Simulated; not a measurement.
Rock-salt RbI was calculated with BLYP (PAW).

Run with plane-wave cutoff 520 eV, 8×8×8 k mesh, Fermi–Dirac smearing 0.01 eV, scalar-relativistic PAW data made under PBE.

Results at a series of volumes:

```csv
V (Å³/atom),E − E_lowest (meV/atom),P (GPa)
52.800,5.69,0.576
53.923,2.43,0.360
55.046,0.58,0.169
56.170,0.00,0.000
57.293,0.54,-0.150
58.417,2.06,-0.283
59.540,4.47,-0.401
```

Q: Fit the third-order Birch–Murnaghan equation and give B0 and B′.

A: V0 = 56.171 Å³/atom, B0 = 7.97 GPa, B′ = 5.0 (fit to the energies at full precision).

Measured, for comparison: bulk modulus 13.1 GPa (4 K, zero-point motion not removed; as tabulated in Doll and Stoll (1998), arXiv:cond-mat/9801031); equilibrium volume per atom 47.89 Å³/atom (low temperature, zero-point motion not removed; as tabulated in Doll and Stoll (1998), arXiv:cond-mat/9801031). Computed (rounded) less measured: bulk modulus -39 %, equilibrium volume per atom +17.3 %.

Note: the cell is over a tenth larger than the published one: the level's own overestimate first of all, though another phase or state, or a fault of the published cell, is possible.

Spin–orbit coupling is not included.

Static lattice: no zero-point or thermal effects.

The program is a quantum-chemistry and plane-wave code.
